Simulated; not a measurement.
With PBE (plane waves, PAW), Fe in the bcc (W type) structure (Im-3m) relaxes to a = 2.831 Å.

Electronic character: metallic (no gap). The magnetic state found is ferromagnetic. The net moment is 2.17 μB per atom.

An equation-of-state fit gives a bulk modulus of 192 GPa. The relaxed-ion elastic constants in GPa are C11 = 277, C12 = 150, C44 = 111. The elastic constants imply a Debye temperature near 488 K.

Measured, for comparison: a (Å) 2.853 [static lattice; 0 K; as given in Daniel Mejia-Rodriguez, S. B. Trickey, Physical review. B. (2018), arXiv:1807.09216] against 2.831; B₀ (GPa) 174 [static lattice; 0 K; as given in H. Levämäki, M. P. J. Punkkinen, K. Kokko et al., Physical Review B (2014), arXiv:1402.3671] against 192; C11 (GPa) 243 [0 K or low temperature; 4 K; as given in Xianwei Sha, R. E. Cohen, Physical Review B (2006), arXiv:cond-mat/0612308] against 277. The calculation is for a static lattice.

Symmetry was held in the PBE relaxation. Magnetic state: ferromagnetic, chosen from 3 collinear starts compared on coarse meshes (ties went to the first, and starts can fall back to one state), not a proven ground state. Textbook magnetic order: ferromagnetic. As this level gives no gap, shear constants depend on the k-mesh and smearing (Fermi–Dirac, 0.1 eV here).

Potentials: the earlier of the program's two PAW sets.
